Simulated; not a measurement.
System: fcc Au. Method: BLYP (plane waves, PAW).

Numerical settings: plane-wave cutoff 520 eV, 24×24×24 k mesh, Fermi–Dirac smearing 0.05 eV, scalar-relativistic PAW data made under PBE.

Energies at three volumes about the minimum:

```csv
V (Å³/atom),E − E_lowest (meV/atom)
19.036,2.73
19.424,0.00
19.813,2.29
```

**Question.** Fit a parabola by hand: where is the minimum, what lattice constant follows, and what is the bulk modulus?

**Answer.** Slopes: (0.00 − 2.73)/(19.424 − 19.036) = -7.036 and (2.29 − 0.00)/(19.813 − 19.424) = 5.887 meV/Å³. Curvature E″ = 2 × (5.887 − (-7.036))/(19.813 − 19.036) = 33.264 meV/Å⁶. From the middle of the first interval, the slope vanishes at V0 = 19.2300 − (-7.036)/33.264 = 19.442 Å³/atom. B = V0 E″ = 19.442 × 33.264 meV/Å³ × 0.1602 GPa per meV/Å³ = 104 GPa. With 4 atoms in the cube, a = (4 × 19.442)^(1/3) = 4.268 Å. The full Birch–Murnaghan fit to all volumes gives V0 = 19.432 Å³/atom and B0 = 103 GPa.

Measured, for comparison: bulk modulus 182 GPa (0 K value with the zero-point phonon effect removed, our sources range from 175 to 182; as tabulated in Mejia-Rodriguez and Trickey (2018), arXiv:1807.09216); lattice constant a 4.062 Å (static lattice: zero-point anharmonic expansion removed; as tabulated in Mejia-Rodriguez and Trickey (2018), arXiv:1807.09216). Computed (rounded) less measured: bulk modulus -43 % (-41 % to -43 % over the range).

Note: the volume per atom is over a tenth larger than the measured one, mainly through BLYP's own overestimate for this metal.
